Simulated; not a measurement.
With DFT-r²SCAN+D4 with PAW potentials, MoSe₂ in the hexagonal phase (P6_3/mmc; Mo on 2d, Se on 4f) relaxes to a = 3.308 Å, c = 13.169 Å. Mo has 6 nearest neighbours from 2.53 Å (trigonal prismatic); Se has 3 nearest neighbours from 2.53 Å (trigonal pyramidal). Against the elements it lies at -0.76 eV/atom, with no fitted shifts.

It is gapped at this level: 1.03 eV (indirect). The valence maximum lies at Γ and the conduction minimum on the K–Γ line, 45 % of the way from K (6 equivalent valleys). The screened hybrid HSE06 puts the gap at 1.42 eV. The electron mass is 0.51, 0.55, 0.80 mₑ (principal values). The hole mass is 0.86, 0.86, 1.1 mₑ (principal values).

The relaxed-ion elastic constants in GPa are C11 = 182, C12 = 45.1, C13 = 9.7, C33 = 42.2, C44 = 13.8. The elastic constants imply a Debye temperature near 264 K. Perturbation theory gives ε∞ = 15.9 (xx = yy), 6.55 (zz). Letting the ions move raises it to ε0 = 16.3 (xx = yy), 6.61 (zz). Born charges are Mo -1.33, Se +0.67 e. Without the LO–TO term the highest mode at Γ lies at 355 cm^-1.

Measured, for comparison: gap (eV) 1.09 [bulk 2H; room temperature; as given in Carlos M. O. Bastos, Rafael Besse, Juarez L. F. Da Silva et al., Physical Review Materials (2019), arXiv:1903.08112] against 1.03 (no spin–orbit coupling); HSE06 1.42; a (Å) 3.289 [room temperature; 300 K; as given in arXiv:1605.07067] against 3.308; c (Å) 12.927 [room temperature; 300 K; as given in arXiv:1605.07067] against 13.169. The calculation is for a static lattice.

The cell was relaxed with r²SCAN+D4 under the symmetry of its start. The run is not spin-polarised. The references are the lowest solids computed at this level, not always the standard phases. Scalar-relativistic: spin–orbit coupling is off unless named, which matters more the heavier the elements.

Potentials: the later of the program's two PAW sets.
